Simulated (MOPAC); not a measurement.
A run for MOPAC: AM1 on CH5N (SMILES CN), a point of a bond scan (R = 4.680 Å).

```
AM1 1SCF PRECISE CHARGE=0 THREADS=1
CH5N

C     -0.70005941 1     0.06748855 1     0.07138632 1
N      3.89778773 1    -0.30501065 1    -0.71672472 1
H     -1.23298531 1    -0.63141399 1    -0.57539667 1
H     -1.03026206 1     1.07211150 1    -0.19787553 1
H     -1.01405252 1    -0.12459213 1     1.10674035 1
H      4.22726254 1    -1.23444639 1    -0.48543684 1
H      4.41505891 1     0.34364545 1    -0.13571326 1
```

It printed:

```
*******************************************************************************
 **                                                                           **
 **                              MOPAC v23.2.5                                **
 **                                                                           **
 *******************************************************************************
 ** MOPAC's Digital Object Identifier: https://doi.org/10.5281/zenodo.6511958 **
 **                                                                           **
 ** Please cite the open-source release paper for use of this MOPAC version:  **
 ** J. E. Moussa and J. J. P. Stewart (2026)                                  **
 ** MOPAC: An open-source semiempirical molecular orbital program             **
 ** J. Open Source Softw., 11(119), 8025, https://doi.org/10.21105/joss.08025 **
 *******************************************************************************

                              AM1 CALCULATION RESULTS

 *******************************************************************************
 *  AM1        - The AM1 Hamiltonian to be used
 *
 *
 *
 *                 CHARGE ON SYSTEM = 0
 *
 *
 *
 *  PRECISE    - TIGHTER CRITERIA TO BE USED
 *  1SCF       - DO 1 SCF AND THEN STOP
 *  THREADS=1  - MULTI-THREADING NOT USED
 *  T=         - A TIME OF 172800.0 SECONDS REQUESTED
 *  DUMP=N     - RESTART FILE WRITTEN EVERY 7200.0 SECONDS REQUESTED
 *******************************************************************************
AM1 1SCF PRECISE CHARGE=0 THREADS=1
 CH5N

   ATOM   CHEMICAL          X               Y               Z
  NUMBER   SYMBOL      (ANGSTROMS)     (ANGSTROMS)     (ANGSTROMS)

     1       C         -0.70005941  *   0.06748855  *   0.07138632  *
     2       N          3.89778773  *  -0.30501065  *  -0.71672472  *
     3       H         -1.23298531  *  -0.63141399  *  -0.57539667  *
     4       H         -1.03026206  *   1.07211150  *  -0.19787553  *
     5       H         -1.01405252  *  -0.12459213  *   1.10674035  *
     6       H          4.22726254  *  -1.23444639  *  -0.48543684  *
     7       H          4.41505891  *   0.34364545  *  -0.13571326  *



          CARTESIAN COORDINATES

    NO.       ATOM           X           Y           Z

     1         C         -0.7001      0.0675      0.0714
     2         N          3.8978     -0.3050     -0.7167
     3         H         -1.2330     -0.6314     -0.5754
     4         H         -1.0303      1.0721     -0.1979
     5         H         -1.0141     -0.1246      1.1067
     6         H          4.2273     -1.2344     -0.4854
     7         H          4.4151      0.3436     -0.1357

  H: (AM1): M.J.S. DEWAR ET AL, J. AM. CHEM. SOC. 107 3902-3909 (1985)
  C: (AM1): M.J.S. DEWAR ET AL, J. AM. CHEM. SOC. 107 3902-3909 (1985)
  N: (AM1): M.J.S. DEWAR ET AL, J. AM. CHEM. SOC. 107 3902-3909 (1985)

           Empirical Formula: C H5 N  =     7 atoms



      MOLECULAR POINT GROUP   :   Cs


      RHF CALCULATION, NO. OF DOUBLY OCCUPIED LEVELS = 7



 ALL CONVERGERS ARE NOW FORCED ON
 SHIFT=10, PULAY ON, CAMP-KING ON
 AND ITERATION COUNTER RESET



 -------------------------------------------------------------------------------
 AM1 1SCF PRECISE CHARGE=0 THREADS=1
 CH5N



     1SCF WAS SPECIFIED, SO BFGS WAS NOT USED
     SCF FIELD WAS ACHIEVED


                              AM1 CALCULATION
                                                       MOPAC v23.2.5 Linux




          FINAL HEAT OF FORMATION =        188.36250 KCAL/MOL =     788.10869 KJ/MOL


          COSMO AREA              =         98.95 SQUARE ANGSTROMS
          COSMO VOLUME            =         68.76 CUBIC ANGSTROMS

          IONIZATION POTENTIAL    =          6.665991 EV
          HOMO LUMO ENERGIES (EV) =         -6.666 -3.484
          NO. OF FILLED LEVELS    =          7
          MOLECULAR WEIGHT        =         31.0572         POINT GROUP:  Cs

          MOLECULAR DIMENSIONS (Angstroms)

            Atom       Atom       Distance
            H     7    H     3     5.74843
            H     6    H     4     3.23396
            H     5    N     2     1.93635


          SCF CALCULATIONS        =          1





   ATOM   CHEMICAL          X               Y               Z
  NUMBER   SYMBOL      (ANGSTROMS)     (ANGSTROMS)     (ANGSTROMS)

     1       C         -0.70005941  *   0.06748855  *   0.07138632  *
     2       N          3.89778773  *  -0.30501065  *  -0.71672472  *
     3       H         -1.23298531  *  -0.63141399  *  -0.57539667  *
     4       H         -1.03026206  *   1.07211150  *  -0.19787553  *
     5       H         -1.01405252  *  -0.12459213  *   1.10674035  *
     6       H          4.22726254  *  -1.23444639  *  -0.48543684  *
     7       H          4.41505891  *   0.34364545  *  -0.13571326  *

                             CARTESIAN COORDINATES

   1    C       -0.700059410     0.067488550     0.071386320
   2    N        3.897787730    -0.305010650    -0.716724720
   3    H       -1.232985310    -0.631413990    -0.575396670
   4    H       -1.030262060     1.072111500    -0.197875530
   5    H       -1.014052520    -0.124592130     1.106740350
   6    H        4.227262540    -1.234446390    -0.485436840
   7    H        4.415058910     0.343645450    -0.135713260


           Empirical Formula: C H5 N  =     7 atoms



      MOLECULAR POINT GROUP   :   Cs


                  EIGENVALUES
 -29.91215 -27.86494 -15.37984 -13.83914 -13.81230 -11.27428  -6.66599  -3.48420
   4.20095   4.22562   4.48224   4.96240   6.16361


              NET ATOMIC CHARGES AND DIPOLE CONTRIBUTIONS

  ATOM NO.   TYPE          CHARGE      No. of ELECS.   s-Pop       p-Pop
    1          C          -0.145929        4.1459     1.34170     2.80422
    2          N          -0.264782        5.2648     1.78393     3.48085
    3          H           0.078256        0.9217     0.92174
    4          H           0.078256        0.9217     0.92174
    5          H           0.076959        0.9230     0.92304
    6          H           0.088620        0.9114     0.91138
    7          H           0.088620        0.9114     0.91138
 DIPOLE           X         Y         Z       TOTAL
 POINT-CHG.    -2.013     0.081     0.716     2.138
 HYBRID         0.491    -0.253     0.876     1.036
 SUM           -1.522    -0.172     1.591     2.209


          ATOMIC ORBITAL ELECTRON POPULATIONS

     Atom    s        px        py        pz
    1  C   1.34170   0.80889   1.00010   0.99524
    2  N   1.78393   1.19548   1.06282   1.22255
    3  H   0.92174
    4  H   0.92174
    5  H   0.92304
    6  H   0.91138
    7  H   0.91138

 **********************
 *                    *
 * JOB ENDED NORMALLY *
 *                    *
 **********************




 == MOPAC DONE ==
```

The run finished.

Cost: roughly 0.06 core-seconds.
